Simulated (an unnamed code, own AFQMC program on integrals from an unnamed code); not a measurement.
**CH+ (singlet): AFQMC on the coupled-cluster ladder at distance C1–H2 = 3.788 Å, cc-pVTZ**

How near does AFQMC come to the top of the ladder for CH+ (singlet)?

Program: unnamed code, Gaussian basis, and an in-house AFQMC program on its integrals; all values are calculated. Level of theory: cc-pVTZ, frozen cores. These are calculated values, not measurements.

To be run: Full CI; CCSD(T) on RHF; PBE (unrestricted); Full CI; CCSDT(Q) on RHF; r2SCAN (unrestricted); PBE0 (unrestricted); B3LYP (unrestricted); wB97M-V (unrestricted); B2PLYP (unrestricted); Phaseless AFQMC, CISD trial on RHF; Phaseless AFQMC, single-determinant trial on RHF; UHF; CCSD(T) on UHF; Full CI in the symmetry of the determinant; CCSDT(Q) on UHF; Phaseless AFQMC, single-determinant trial on UHF.

2 further runs of the same task are left out: 2 that didn't finish.

**1. What is computed**

The geometry derives from a PBE0/def2-TZVP stationary point (not a proven minimum). One bond is set to the value named and the two fragments are kept rigid.

2 atoms, charge 1, spin multiplicity 1.

Atoms are counted from 1 here; the program's logs count them from 0.

No contacts short enough for the rule that draws bonds.

Geometry (Å):

```
C     0.0000    0.0000    0.0000
H     0.0000    0.0000    3.7880
```

**2. Full CI**

in.yaml

```yaml
crystal:
  periodic: [false, false, false]
  atoms:
    - {symbol: C, position_ang: [0.000000, 0.000000, 0.000000]}
    - {symbol: H, position_ang: [0.000000, 0.000000, 3.788000]}
basis:
  gaussian: {orbitals: cc-pVTZ}
total_charge: 1
correlation: {method: fci, electrons: outside_noble_gas}
```

Command:

```console
> dft run in.yaml --threads 1 --pin off --events-out ev --progress --plain --max-ram 24576MiB --backend cuda --devices 0, --max-vram 18GiB
```

The program printed:

```text
Functional definition: HF
  name "HF"
  cite "Fock, Z. Phys. 61, 126 (1930) doi:10.1007/BF01340294"
  parent pbe
  exchange = exact_x
  correlation = 0
402 factors; integrals over basis functions are off by at most 1.0e-7 eV
mean field evaluation 1: about -1023.1409 eV, gradient 1.3e1 eV
mean field evaluation 2: about -1023.1407 eV, gradient 1.3e1 eV
mean field evaluation 4: about -1024.1969 eV, gradient 3.9e0 eV
mean field evaluation 8: about -1024.4311 eV, gradient 6.0e-1 eV
mean field evaluation 16: about -1024.0548 eV, gradient 4.7e0 eV
mean field evaluation 32: about -1024.1139 eV, gradient 2.2e0 eV
mean field -1024.43293796 eV, -37.6472160845 hartree, gradient 9.6e-7 eV, S^2 0.000000; 4 other end points of the search recorded, 0 dependent functions left out; unrestricted orbitals would lower it
unrestricted determinant -1028.45972368 eV, -37.7951977301 hartree, S^2 1.0066
1 core orbitals not correlated: weight in the atoms' cores, before any rotation towards them, 1.000 or more for the frozen orbitals, at most 0.000 for the correlated occupied ones
reference -1024.43293796 eV, -37.6472160845 hartree; 2, 2 occupied and 41, 41 virtual orbitals, 402 factors
state -1030.53172044 eV, -37.8713422067 hartree
Total energy: -1030.53172044 eV, -37.8713422067 hartree
```

It took 4.2 s on 1 × NVIDIA H100 80GB HBM3 with 1 thread of AMD EPYC 7R13 (Zen 3), shared host; peak host memory 1.6 GiB.

From the report: 208,065 determinants, symmetry A1.

**3. CCSD(T) on RHF**

in.yaml: that of step 2 with these lines changed.

```diff
@@ -8,2 +8,3 @@
 total_charge: 1
-correlation: {method: fci, electrons: outside_noble_gas}
+magnetization: {spin_polarized: false}
+correlation: {method: ccsd_t, electrons: outside_noble_gas, hamiltonian_folder: ham}
```

The command is unchanged.

The program printed, shortened:

```text
Functional definition: HF
  name "HF"
  cite "Fock, Z. Phys. 61, 126 (1930) doi:10.1007/BF01340294"
  parent pbe
[...]
238 factors; integrals over basis functions are off by at most 5.9e-4 eV
[...]
mean field -1024.43294028 eV, -37.6472161698 hartree, gradient 8.8e-7 eV, S^2 0.000000; 5 other end points of the search recorded, 0 dependent functions left out; unrestricted orbitals would lower it
[...]
determinant -1024.43294028 eV, -37.6472161698 hartree, with singles and doubles -1029.03104190 eV, -37.8161932876 hartree
determinant -1023.13177099 eV, -37.5993990803 hartree, with no singles and doubles
unrestricted determinant -1028.45972128 eV, -37.7951976421 hartree, S^2 1.0066
1 core orbitals not correlated: weight in the atoms' cores, before any rotation towards them, 1.000 or more for the frozen orbitals, at most 0.000 for the correlated occupied ones
reference -1024.43294028 eV, -37.6472161698 hartree; 2, 2 occupied and 41, 41 virtual orbitals, 238 factors
second order -3.84040771 eV of doubles, -0.00000000 eV of singles
cycle   1  -3.31850807 eV  change   -7.7e-1 eV  update   1.5e-1
[...]
cycle  25  -5.74600595 eV  change   -9.2e-7 eV  update   1.8e-7
perturbative correction -1.09243953 eV, -0.0401464121 hartree
WARN: the results are in doubt because among natural orbitals full CI differs from the method by +0.696 eV
Total energy: -1031.27138576 eV, -37.8985244057 hartree
In doubt: among natural orbitals full CI differs from the method by +0.696 eV
```

Wall time 3.1 s (1 × NVIDIA H100 80GB HBM3 with 1 thread of AMD EPYC 7R13 (Zen 3), shared host); peak host memory 1.6 GiB.

From the report: correlation -6.8384 eV; T1 0.299; largest double amplitude 1.14. The program marks this result as in doubt; its last lines say why.

This run also writes the integrals to the folder ham.

**4. PBE (unrestricted)**

in.yaml

```yaml
crystal:
  periodic: [false, false, false]
  atoms:
    - {symbol: C, position_ang: [0.000000, 0.000000, 0.000000]}
    - {symbol: H, position_ang: [0.000000, 0.000000, 3.788000]}
basis:
  gaussian: {orbitals: cc-pVTZ}
total_charge: 1
magnetization: {spin_polarized: true, initial_magnetization: 0}
hamiltonian: {xc: {name: PBE}}
output: {orbitals: {seedname: orbitals}}
```

Command:

```console
> dft run in.yaml --threads 1 --pin off --events-out ev --progress --plain --max-ram 8192MiB --backend cpu
```

The program printed, shortened:

```text
Functional definition: PBE
  name "PBE"
  cite "Perdew, Burke & Ernzerhof, Phys. Rev. Lett. 77, 3865 (1996) doi:10.1103/PhysRevLett.77.3865"
  parent pbe
[...]
224 factors; their error is unknown
[...]
mean field -1031.52150337 eV, -37.9077160584 hartree, gradient 1.9e-6 eV, S^2 1.003171; 25 other end points of the search recorded, 0 dependent functions left out
reference -1031.52153731 eV, -37.9077173058 hartree; 3, 3 occupied and 41, 41 virtual orbitals, 224 factors
Total energy: -1031.52153731 eV, -37.9077173058 hartree
```

Wall time 4.2 s (1 thread of AMD EPYC 7R13 (Zen 3), shared host); peak memory 1.6 GiB.

From the report: ⟨S²⟩ of the determinant 1.003 (pure singlet: 0.00). The determinant is far from a pure spin state, so its energy mixes those of several spin states (harmless only where they are near-degenerate, as at dissociation).

**5. Full CI**

in.yaml

```yaml
hamiltonian:
  integrals:
    folder: ../ham
correlation: {method: fci}
```

Command:

```console
> dft run in.yaml --threads 1 --pin off --events-out ev --progress --plain --max-ram 24576MiB --backend cuda --devices 0, --max-vram 18GiB
```

The program printed:

```text
Functional definition: HF
  name "HF"
  cite "Fock, Z. Phys. 61, 126 (1930) doi:10.1007/BF01340294"
  parent pbe
  exchange = exact_x
  correlation = 0
reference -1024.43294028 eV, -37.6472161698 hartree; 2, 2 occupied and 41, 41 virtual orbitals, 238 factors
state -1030.53171628 eV, -37.8713420538 hartree
Total energy: -1030.53171628 eV, -37.8713420538 hartree
```

Run time: 3.6 s. Hardware: 1 × NVIDIA H100 80GB HBM3 with 1 thread of AMD EPYC 7R13 (Zen 3), shared host; peak host memory 1.6 GiB.

From the report: 208,065 determinants.

**6. CCSDT(Q) on RHF**

in.yaml

```yaml
crystal:
  periodic: [false, false, false]
  atoms:
    - {symbol: C, position_ang: [0.000000, 0.000000, 0.000000]}
    - {symbol: H, position_ang: [0.000000, 0.000000, 3.788000]}
basis:
  gaussian: {orbitals: cc-pVTZ}
total_charge: 1
magnetization: {spin_polarized: false}
correlation: {method: ccsdt_q, electrons: outside_noble_gas}
```

Same command.

The program printed, shortened:

```text
Functional definition: HF
  name "HF"
  cite "Fock, Z. Phys. 61, 126 (1930) doi:10.1007/BF01340294"
  parent pbe
[...]
402 factors; integrals over basis functions are off by at most 1.0e-7 eV
[...]
mean field -1024.43293796 eV, -37.6472160845 hartree, gradient 9.6e-7 eV, S^2 0.000000; 5 other end points of the search recorded, 0 dependent functions left out; unrestricted orbitals would lower it
[...]
determinant -1024.43293796 eV, -37.6472160845 hartree, with singles and doubles -1029.03104851 eV, -37.8161935303 hartree
determinant -1023.13177015 eV, -37.5993990495 hartree, with no singles and doubles
unrestricted determinant -1028.45972371 eV, -37.7951977315 hartree, S^2 1.0066
1 core orbitals not correlated: weight in the atoms' cores, before any rotation towards them, 1.000 or more for the frozen orbitals, at most 0.000 for the correlated occupied ones
reference -1024.43293796 eV, -37.6472160845 hartree; 2, 2 occupied and 41, 41 virtual orbitals, 402 factors
second order -3.84043444 eV of doubles, -0.00000000 eV of singles
cycle   1  -3.31852132 eV  change   -7.7e-1 eV  update   1.5e-1
[...]
cycle  33  -6.08583425 eV  change    4.8e-8 eV  update   2.4e-8
perturbative correction -0.09899431 eV, -0.0036379738 hartree
WARN: the results are in doubt because among natural orbitals full CI differs from the method by +0.098 eV
Total energy: -1030.61776653 eV, -37.8745043421 hartree
In doubt: among natural orbitals full CI differs from the method by +0.098 eV
```

It took 4.4 s on 1 × NVIDIA H100 80GB HBM3 with 1 thread of AMD EPYC 7R13 (Zen 3), shared host; peak host memory 1.6 GiB.

From the report: correlation -6.1848 eV; T1 0.334; largest double amplitude 1.31. The program marks this result as in doubt; its last lines say why.

**7. r2SCAN (unrestricted)**

in.yaml: that of step 6 with these lines changed.

```diff
@@ -8,3 +8,3 @@
 total_charge: 1
-magnetization: {spin_polarized: false}
-correlation: {method: ccsdt_q, electrons: outside_noble_gas}
+magnetization: {spin_polarized: true, initial_magnetization: 0}
+hamiltonian: {xc: {name: r2SCAN}}
```

Command:

```console
> dft run in.yaml --threads 1 --pin off --events-out ev --progress --plain --max-ram 8192MiB --backend cpu
```

The program printed, shortened:

```text
Functional definition: r2SCAN
  name "r2SCAN"
  cite "Furness, Kaplan, Ning, Perdew & Sun, J. Phys. Chem. Lett. 11, 8208 (2020) doi:10.1021/acs.jpclett.0c02405"
  cite "Furness, Kaplan, Ning, Perdew & Sun, J. Phys. Chem. Lett. 11, 9248 (2020) doi:10.1021/acs.jpclett.0c03077"
  parent r2scan
[...]
224 factors; their error is unknown
[...]
mean field -1032.14918918 eV, -37.9307830865 hartree, gradient 1.2e-6 eV, S^2 1.006322; 19 other end points of the search recorded, 0 dependent functions left out
reference -1032.14919997 eV, -37.9307834832 hartree; 3, 3 occupied and 41, 41 virtual orbitals, 224 factors
Total energy: -1032.14919997 eV, -37.9307834832 hartree
```

Run time: 7.5 s. Hardware: 1 thread of AMD EPYC 7R13 (Zen 3), shared host; peak memory 1.6 GiB.

From the report: ⟨S²⟩ of the determinant 1.006 (pure singlet: 0.00). The determinant is far from a pure spin state, so its energy mixes those of several spin states (harmless only where they are near-degenerate, as at dissociation).

**8. PBE0 (unrestricted)**

in.yaml: that of step 7 with these lines changed.

```diff
@@ -9,2 +9,3 @@
 magnetization: {spin_polarized: true, initial_magnetization: 0}
-hamiltonian: {xc: {name: r2SCAN}}
+hamiltonian: {xc: {name: PBE0}}
+output: {orbitals: {seedname: orbitals}}
```

The command is unchanged.

The program printed, shortened:

```text
Functional definition: PBE0
  name "PBE0"
  cite "Adamo & Barone, J. Chem. Phys. 110, 6158 (1999) doi:10.1063/1.478522"
  cite "Perdew, Burke & Ernzerhof, Phys. Rev. Lett. 77, 3865 (1996) doi:10.1103/PhysRevLett.77.3865"
  parent pbe
[...]
233 factors; their error is unknown
[...]
mean field -1031.35316476 eV, -37.9015297288 hartree, gradient 1.6e-6 eV, S^2 1.003868; 8 other end points of the search recorded, 0 dependent functions left out
reference -1031.35319066 eV, -37.9015306806 hartree; 3, 3 occupied and 41, 41 virtual orbitals, 233 factors
Total energy: -1031.35319066 eV, -37.9015306806 hartree
```

Run time: 1.9 s. Hardware: 1 thread of AMD EPYC 7R13 (Zen 3), shared host; peak memory 1.6 GiB.

From the report: ⟨S²⟩ of the determinant 1.004 (pure singlet: 0.00). The determinant is far from a pure spin state, so its energy mixes those of several spin states (harmless only where they are near-degenerate, as at dissociation).

**9. B3LYP (unrestricted)**

in.yaml: that of step 8 with these lines changed.

```diff
@@ -9,3 +9,2 @@
 magnetization: {spin_polarized: true, initial_magnetization: 0}
-hamiltonian: {xc: {name: PBE0}}
-output: {orbitals: {seedname: orbitals}}
+hamiltonian: {xc: {name: B3LYP}}
```

Same command.

The program printed, shortened:

```text
Functional definition: B3LYP
  name "B3LYP"
  cite "Stephens, Devlin, Chabalowski & Frisch, J. Phys. Chem. 98, 11623 (1994) doi:10.1021/j100096a001"
  cite "Becke, Phys. Rev. A 38, 3098 (1988) doi:10.1103/PhysRevA.38.3098"
  cite "Lee, Yang & Parr, Phys. Rev. B 37, 785 (1988) doi:10.1103/PhysRevB.37.785"
  cite "Vosko, Wilk & Nusair, Can. J. Phys. 58, 1200 (1980) doi:10.1139/p80-159"
[...]
224 factors; their error is unknown
[...]
mean field -1032.94564598 eV, -37.9600523341 hartree, gradient 8.5e-7 eV, S^2 1.003194; 8 other end points of the search recorded, 0 dependent functions left out
reference -1032.94585378 eV, -37.9600599707 hartree; 3, 3 occupied and 41, 41 virtual orbitals, 224 factors
Total energy: -1032.94585378 eV, -37.9600599707 hartree
```

It took 2.4 s on 1 thread of AMD EPYC 7R13 (Zen 3), shared host; peak memory 1.6 GiB.

From the report: ⟨S²⟩ of the determinant 1.003 (pure singlet: 0.00). The determinant is far from a pure spin state, so its energy mixes those of several spin states (harmless only where they are near-degenerate, as at dissociation).

**10. wB97M-V (unrestricted)**

in.yaml: that of step 9 with these lines changed.

```diff
@@ -9,2 +9,3 @@
 magnetization: {spin_polarized: true, initial_magnetization: 0}
-hamiltonian: {xc: {name: B3LYP}}
+hamiltonian: {xc: {name: wB97M-V}}
+output: {orbitals: {seedname: orbitals}}
```

Launched as before.

The program printed, shortened:

```text
Functional definition: wB97M-V
  name "wB97M-V"
  cite "Mardirossian & Head-Gordon, J. Chem. Phys. 144, 214110 (2016) doi:10.1063/1.4952647"
  cite "Becke, J. Chem. Phys. 107, 8554 (1997) doi:10.1063/1.475007"
  cite "Vydrov & Van Voorhis, J. Chem. Phys. 133, 244103 (2010) doi:10.1063/1.3521275"
  # Of w^i u^j: cxij and so on, Table III.
[...]
  gx(w, u) = 1 - cx + cx01*u + cx10*w
  gss(w, u) = css00 + css04*u^4 + css10*w + css20*w^2 + css43*w^4*u^3
  gos(w, u) = cos00 + cos10*w + (cos20 + cos21*u)*w^2 + (cos60 + cos61*u)*w^6
[...]
      + integral(e_c_pw_mod_opposite_spin*gos(b97_w_opposite, b97_u_opposite)) + vv10(b, c)
224 factors; their error is unknown
60 factors; integrals over basis functions are off by at most 3.5e-5 eV
[...]
mean field -1032.17397721 eV, -37.9316940297 hartree, gradient 2.0e-6 eV, S^2 1.001286; 7 other end points of the search recorded, 0 dependent functions left out
reference -1032.17400891 eV, -37.9316951948 hartree; 3, 3 occupied and 41, 41 virtual orbitals, 224 factors
Total energy: -1032.17400891 eV, -37.9316951948 hartree
```

Run time: 7 s. Hardware: 1 thread of AMD EPYC 7R13 (Zen 3), shared host; peak memory 1.6 GiB.

From the report: ⟨S²⟩ of the determinant 1.001 (pure singlet: 0.00). The determinant is far from a pure spin state, so its energy mixes those of several spin states (harmless only where they are near-degenerate, as at dissociation).

**11. B2PLYP (unrestricted)**

in.yaml: that of step 10 with these lines changed.

```diff
@@ -9,3 +9,3 @@
 magnetization: {spin_polarized: true, initial_magnetization: 0}
-hamiltonian: {xc: {name: wB97M-V}}
-output: {orbitals: {seedname: orbitals}}
+hamiltonian: {xc: {name: B2PLYP}}
+correlation: {electrons: outside_noble_gas}
```

The command is unchanged.

The program printed, shortened:

```text
Functional definition: B2PLYP
  name "B2PLYP"
  cite "Grimme, J. Chem. Phys. 124, 034108 (2006) doi:10.1063/1.2148954"
  cite "Becke, Phys. Rev. A 38, 3098 (1988) doi:10.1103/PhysRevA.38.3098"
  cite "Lee, Yang & Parr, Phys. Rev. B 37, 785 (1988) doi:10.1103/PhysRevB.37.785"
[...]
238 factors; integrals over basis functions are off by at most 5.9e-4 eV
[...]
mean field -1031.17575647 eV, -37.8950100943 hartree, gradient 1.0e-8 eV, S^2 1.004308; 13 other end points of the search recorded, 0 dependent functions left out
1 core orbitals not correlated: weight in the atoms' cores, before any rotation towards them, 1.000 or more for the frozen orbitals, at most 0.000 for the correlated occupied ones
reference -1031.17587771 eV, -37.8950145498 hartree; 2, 2 occupied and 41, 41 virtual orbitals, 238 factors
second order -1.90627849 eV of doubles, -0.00000000 eV of singles
Total energy: -1031.69057290 eV, -37.9139292492 hartree
```

Wall time 3.5 s (1 thread of AMD EPYC 7R13 (Zen 3), shared host); peak memory 1.6 GiB.

From the report: ⟨S²⟩ of the determinant 1.004 (pure singlet: 0.00). The determinant is far from a pure spin state, so its energy mixes those of several spin states (harmless only where they are near-degenerate, as at dissociation).

**12. Phaseless AFQMC, CISD trial on RHF**

It reads the integrals that the CCSD(T) run on this determinant wrote.

Command:

```console
> afqmc ham --method phaseless --trial cisd --walkers 4000 --populations 20 --least-time 60 --time-step 0.005 --steps-per-block 50 --equilibration-blocks 40 --max-blocks 4000 --target-error 0.00024 --factor-cut 1e-05 --seed 2712 --release-times 0.24,0.51,0.99,1.62,2.4 --release-step 0.03 --release-every 3 --taylor-order 6
```

The program printed:

```text
orbitals 43  electrons 2 2  factors 237 of 238
reference energy -37.64721617 Eh
CCSD correlation -0.21116179 Eh in 17 cycles, weight of the determinant in the CISD state 0.4039
energy of the start -37.858425 Eh
 block  time / (1/Eh)  mean weight  energy / Eh
     1     0.250  0.9991  -37.855983
     2     0.500  0.9997  -37.855758
     3     0.750  0.9996  -37.855917
     4     1.000  0.9996  -37.856387
     5     1.250  0.9997  -37.857108
     6     1.500  0.9998  -37.857484
     7     1.750  1.0000  -37.857939
     8     2.000  1.0001  -37.857598
     9     2.250  0.9998  -37.859433
    10     2.500  0.9997  -37.858512
    15     3.750  0.9996  -37.859329
    22     5.500  1.0003  -37.857074
    29     7.250  1.0004  -37.852985
    36     9.000  0.9999  -37.849917
    43    10.750  0.9998  -37.848258
    50    12.500  1.0000  -37.849694
    57    14.250  1.0004  -37.849908
    64    16.000  1.0000  -37.850814
    71    17.750  1.0000  -37.845384
    78    19.500  0.9999  -37.849980
    85    21.250  1.0000  -37.847857
    92    23.000  1.0000  -37.853352
    99    24.750  0.9993  -37.844267
   106    26.500  1.0003  -37.847993
   113    28.250  0.9996  -37.849519
   120    30.000  1.0005  -37.848677
   127    31.750  1.0001  -37.848985
   134    33.500  1.0003  -37.849616
   141    35.250  1.0005  -37.848218
   148    37.000  1.0001  -37.846851
   155    38.750  1.0000  -37.848930
   162    40.500  0.9998  -37.848439
   169    42.250  1.0003  -37.849080
   176    44.000  0.9999  -37.845689
   183    45.750  1.0001  -37.847810
   190    47.500  1.0003  -37.848061
   197    49.250  1.0003  -37.844123
   204    51.000  1.0002  -37.846327
   211    52.750  0.9999  -37.848405
   218    54.500  1.0000  -37.849053
   225    56.250  1.0001  -37.845372
   232    58.000  1.0005  -37.842075
   239    59.750  1.0004  -37.848794
   246    61.500  1.0007  -37.849591
   253    63.250  1.0003  -37.849393
   260    65.000  0.9996  -37.844200
   267    66.750  1.0000  -37.850403
   274    68.500  0.9996  -37.845346
   281    70.250  1.0000  -37.842579
   288    72.000  1.0001  -37.846729
error from the spread of 20 populations
released: time / (1/Eh)  energy / Eh  error  mean overlap
  0.24  -37.847442  0.000307  0.9990
  0.51  -37.847925  0.000289  0.9982
  0.99  -37.848996  0.000220  0.9980
  1.62  -37.850020  0.000344  0.9979
  2.40  -37.852336  0.000656  1.0013
energy -37.847294 +/- 0.000207 Eh
```

Energy -1029.8773 ± 0.0056 eV. The run doesn't count as converged. Caveats: constraint bias not in the error; halves of the run differ; large difference.

(Part 1 of 2 ends here.)
